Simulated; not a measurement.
**Computed properties of Ru**

Ru:
```xyz
2
Lattice="2.6749 0.0000 0.0000 -1.3374 2.3165 0.0000 0.0000 0.0000 4.2259" Properties=species:S:1:pos:R:3 pbc="T T T"
Ru     0.0000     1.5443     1.0565
Ru     1.3374     0.7722     3.1694
```

Space group P6_3/mmc (No. 194), hcp (Mg type); conventional cell a = 2.6749 Å, b = 2.6749 Å, c = 4.2259 Å, α = 90.00°, β = 90.00°, γ = 120.00°.

Method: DFT-LDA with PAW potentials. Structure relaxed to zero pressure with the same functional. Other levels are named where they apply.

### Cell and energy

```
Item                  Result
---------------  -----------
Volume per atom     13.09 Å³
Density          12.82 g/cm³
```

### Electronic structure

```
Quantity                                                                    Result
------------------------------------  --------------------------------------------
Electronic character                                             metallic (no gap)
Density of states at the Fermi level  0.78 states/eV per atom (mean over ±0.08 eV)
```

### Mechanics

```
Item                                                                                         Result
--------------------------------------------  -----------------------------------------------------
Bulk modulus (Birch–Murnaghan fit)                                                          366 GPa
Pressure derivative B′                                                                          4.8
Elastic constants (relaxed ions, GPa)         C11 = 659, C12 = 217, C13 = 202, C33 = 740, C44 = 214
Mechanical stability                                         stable (all eigenvalues of C positive)
Hill bulk and shear moduli                                                          366 and 225 GPa
Young's modulus                                                                             560 GPa
Poisson's ratio                                                                                0.25
Debye temperature from the elastic constants                                                  587 K
```

### Phonons

```
Property                                       Result
-----------------------------  ----------------------
Highest zone-centre frequency                269 cm⁻¹
Zone-centre stability          no imaginary mode at Γ
```

Measured values beside these (the calculation is for a static lattice, so differences also hold thermal and zero-point effects unless the basis says static lattice):

```tsv
quantity	measured	LDA	basis and source
V (Å³/atom)	13.45	13.09	static lattice; 0 K; as given in K. Lejaeghere, V. Van Speybroeck, G. Van Oost et al., Critical reviews in solid state and materials sciences (2013), arXiv:1204.2733
B₀ (GPa)	318	366	static lattice; 0 K; zero-point energy and finite temperature contributions removed; as given in Vázquez-Parga, Fernández-Martínez, Viñes, J. Chem. Theory Comput. (2023), doi:10.1021/acs.jctc.3c00612
C11 (GPa)	563	659	temperature not stated; as given in Michael J. Mehl, Dimitrios A. Papaconstantopoulos, Physical review. B, Condensed matter (1996), arXiv:mtrl-th/9602003
C12 (GPa)	188	217	temperature not stated; as given in Michael J. Mehl, Dimitrios A. Papaconstantopoulos, Physical review. B, Condensed matter (1996), arXiv:mtrl-th/9602003
C13 (GPa)	168	202	temperature not stated; as given in Michael J. Mehl, Dimitrios A. Papaconstantopoulos, Physical review. B, Condensed matter (1996), arXiv:mtrl-th/9602003
C33 (GPa)	624	740	temperature not stated; as given in Michael J. Mehl, Dimitrios A. Papaconstantopoulos, Physical review. B, Condensed matter (1996), arXiv:mtrl-th/9602003
C44 (GPa)	181	214	temperature not stated; as given in Michael J. Mehl, Dimitrios A. Papaconstantopoulos, Physical review. B, Condensed matter (1996), arXiv:mtrl-th/9602003
```

The cell was relaxed with LDA under the symmetry of its start. The run is not spin-polarised. As this level gives no gap, shear constants depend on the k-mesh and smearing (Fermi–Dirac, 0.1 eV here). As this level gives no gap, phonon frequencies hold no LO–TO term and depend on the k-mesh and smearing (Fermi–Dirac, 0.1 eV here). Axis ratios of metals converge slowly with the k-mesh, so a and c are less sure than the volume. Scalar-relativistic: spin–orbit coupling is off unless named, which matters more the heavier the elements.

Potentials: the earlier of the program's two PAW sets. The files were generated under PBE; for other functionals the program regenerates the frozen cores, and for LDA and PBEsol the local potential too.
